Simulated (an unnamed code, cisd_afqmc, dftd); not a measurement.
System: Si2, charge 0, triplet. Si2 (SMILES [Si]=[Si], triplet).
B3LYP-D3(BJ)/def2-TZVP minimum from the unnamed code:
```
Si
Si 1 2.2679
```
Charge 0, spin multiplicity 3.

Quantity: enthalpy of formation at 298 K (by atomisation, with harmonic B3LYP-D3(BJ) thermal terms and the atoms' measured values of the G2/97 table; no spin-orbit terms), in kcal/mol. Open shells are spin-unrestricted; no spin-orbit coupling. Cores are frozen in correlated methods. Rows without X2C or -DK are non-relativistic. AFQMC is phaseless with a CISD trial state; ± is one standard error, without the phaseless bias. Outlying blocks are dropped, and bars are widened where a walk drifts. Over all cases where full CI ran beside it in this data, AFQMC minus full CI had a median of +0.1 mEh and passed +0.4 mEh in a tenth of the cases. CBS(X,Y): correlation extrapolated as X^-3, Hartree-Fock from the larger set (Q,5: extrapolated as (X+1)exp(-9√X)). A bracket is a step between two methods taken in the basis named. The functionals are non-relativistic, so their misses hold any scalar relativity. Double hybrids freeze cores in their MP2 part. 'core' is core correlation in cc-pwCVTZ (1s frozen past Ne), 'X2C' scalar relativity in cc-pVTZ-DK, both at CCSD(T).

Measured: 139.9 kcal/mol, 585.3 kJ/mol (G2/97 table in ASE (Curtiss et al.)); atomic spin-orbit terms, which the calculations lack, would raise the computed values.

```json
[
 {"level": "HF/cc-pV(5+d)Z", "program": "unnamed code", "enthalpy of formation at 298 K (kcal/mol)": "172.8", "error against that value": "32.9"},
 {"level": "r2SCAN/def2-TZVPD", "program": "unnamed code", "enthalpy of formation at 298 K (kcal/mol)": "136.2", "error against that value": "-3.7"},
 {"level": "B3LYP-D4/def2-TZVPD", "program": "unnamed code + dftd4", "enthalpy of formation at 298 K (kcal/mol)": "137.3", "error against that value": "-2.6"},
 {"level": "PBE0/def2-TZVPD", "program": "unnamed code", "enthalpy of formation at 298 K (kcal/mol)": "137.1", "error against that value": "-2.8"},
 {"level": "B2GP-PLYP/def2-TZVPD", "program": "unnamed code", "enthalpy of formation at 298 K (kcal/mol)": "142.0", "error against that value": "2.1"},
 {"level": "CCSD/cc-pV(Q+d)Z", "program": "unnamed code", "enthalpy of formation at 298 K (kcal/mol)": "145.1", "error against that value": "5.2"},
 {"level": "CCSD(T)/cc-pV(D+d)Z", "program": "unnamed code", "enthalpy of formation at 298 K (kcal/mol)": "152.4", "error against that value": "12.5"},
 {"level": "AFQMC/CISD/cc-pV(Q+d)Z", "program": "cisd_afqmc", "enthalpy of formation at 298 K (kcal/mol)": "141.1 ± 0.2", "error against that value": "1.2"},
 {"level": "CCSD(T)/CBS(cc-pV(Q+d)Z,cc-pV(5+d)Z) + [CCSDT(Q) - CCSD(T)]/cc-pV(D+d)Z + core + X2C", "program": "unnamed code", "enthalpy of formation at 298 K (kcal/mol)": "137.8", "error against that value": "-2.1"},
 {"level": "CCSD(T)/CBS(cc-pV(Q+d)Z,cc-pV(5+d)Z) + [AFQMC/CISD - CCSD(T)]/cc-pV(Q+d)Z + core + X2C", "program": "unnamed code + cisd_afqmc", "enthalpy of formation at 298 K (kcal/mol)": "138.9 ± 0.2", "error against that value": "-1.0"},
 {"level": "CCSD(T)/CBS(cc-pV(Q+d)Z,cc-pV(5+d)Z) + [CCSDT(Q) - CCSD(T)]/cc-pV(Q+d)Z + [CCSDTQ - CCSDT(Q)]/cc-pV(D+d)Z + core + X2C", "program": "unnamed code", "enthalpy of formation at 298 K (kcal/mol)": "137.9", "error against that value": "-2.0"}
]
```
